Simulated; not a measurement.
# C⁴⁺ in [He]: an all-electron calculation

What are the levels of the carbon ion C4+, how large are its shells, and how does its energy divide?

The numbers are computed with a radial shooting solver on a logarithmic mesh, Libxc functionals (non-relativistic Kohn-Sham, BLYP, spin-polarised, spherical densities, point nucleus), except any that are marked as measured or tabulated.

## 1. What is computed

```
element       : carbon (Z = 6)
charge        : +4
electrons     : 2
configuration : [He]
```

The outer shells:

C⁴⁺
```
1s [↑↓]
```

In the logs a row gives level, spin channel, occupation and eigenvalue; Etot, Ekin, Encl (electron-nucleus), Eh (Hartree) and Exc are energies, all in hartree; err is the last residual, it the number of iterations.

## 2. The calculation

Input:

```text
Z 6
configuration [He]
relativity non-relativistic
functional b88,lyp
spin polarised
nucleus point
```

Command:

```sh
$ python run_ks.py task.json out
```

The same process makes all the runs of this session.

What it wrote:

```text
1s      1   1.0000         -13.16375911
1s      2   1.0000         -13.16375911
Etot -32.389625673081916
Ekin 32.34114293938414
Encl -68.21747084641817
Eh 7.0335290851785555
Exc -3.5468268512264505
err 6.207271399154128e-10
it 13
```

Residual by iteration: 3.4e+00, 2.3e+00, 2.9e-02, 1.2e-02, 5.6e-05, 4.3e-06, 3.8e-07, 1.8e-07, 8.9e-08, 6.9e-08, 1.7e-08, 6.2e-10, 6.2e-10.

## 3. Orbitals and density

Radial moments (bohr):

| level | occupation | energy (eV) | <r> | outermost maximum (interpolated) | 90 % within | nodes |
| --- | --- | --- | --- | --- | --- | --- |
| 1s | 2 | -358.20 | 0.2680 | 0.173 | 0.480 | 0 |

The radial density on a logarithmic grid:

| r (bohr) | 4πr²ρ (e/bohr) |
| --- | --- |
| 0.00837 | 0.09870 |
| 0.0106 | 0.1529 |
| 0.0133 | 0.2352 |
| 0.0167 | 0.3536 |
| 0.0210 | 0.5337 |
| 0.0265 | 0.7946 |
| 0.0334 | 1.163 |
| 0.0421 | 1.666 |
| 0.0527 | 2.298 |
| 0.0665 | 3.102 |
| 0.0838 | 4.016 |
| 0.106 | 4.933 |
| 0.133 | 5.679 |
| 0.168 | 6.029 |
| 0.210 | 5.809 |
| 0.265 | 4.949 |
| 0.334 | 3.616 |
| 0.422 | 2.181 |
| 0.532 | 1.037 |
| 0.666 | 0.3816 |
| 0.839 | 0.09470 |
| 1.06 | 0.01498 |

Electron localisation function: r (bohr), ELF and a bar.

```
  0.00837  1.00 ##############################
   0.0106  1.00 ##############################
   0.0133  1.00 ##############################
   0.0167  1.00 ##############################
   0.0210  1.00 ##############################
   0.0265  1.00 ##############################
   0.0334  1.00 ##############################
   0.0421  1.00 ##############################
   0.0527  1.00 ##############################
   0.0665  1.00 ##############################
   0.0838  1.00 ##############################
    0.106  1.00 ##############################
    0.133  1.00 ##############################
    0.168  1.00 ##############################
    0.210  1.00 ##############################
    0.265  1.00 ##############################
    0.334  1.00 ##############################
    0.422  1.00 ##############################
    0.532  1.00 ##############################
    0.666  1.00 ##############################
    0.839  1.00 ##############################
     1.06  1.00 ##############################
```

Radial Coulomb (F) and exchange (G) integrals, eV:

| integral | shells | value |
| --- | --- | --- |
| F0 | 1s, 1s | 95.696 |

X-ray form factor f at sin θ/λ (1/Å): 0.05: 2.00, 0.15: 1.97, 0.25: 1.91, 0.4: 1.79, 0.6: 1.57, 1: 1.10, 1.5: 0.63.

## 4. Results

```
                        quantity                    value
                    total energy        -32.38963 hartree
exchange-correlation share of it                  10.95 %
                            −T/E                   0.9985
          highest occupied level           1s, -358.20 eV
    most extended occupied level  1s up, <r> = 0.268 bohr
 radius at density 0.001 e/bohr³                1.06 bohr
    maxima of the radial density                        1
         ionisation energy, NIST       392.09 (theory) eV
```

**Reading.** 1 principal shells are occupied and 1 maxima appear in the radial density. The ratio −T/E is 0.9985; for a non-relativistic Coulomb system it is 1 up to the kinetic part of correlation. The top level binds by 358.20 eV, 91 % of the NIST ionisation energy of 392.09 eV. 

The run behind this took 0.04 s of wall time on one thread (processor not recorded).
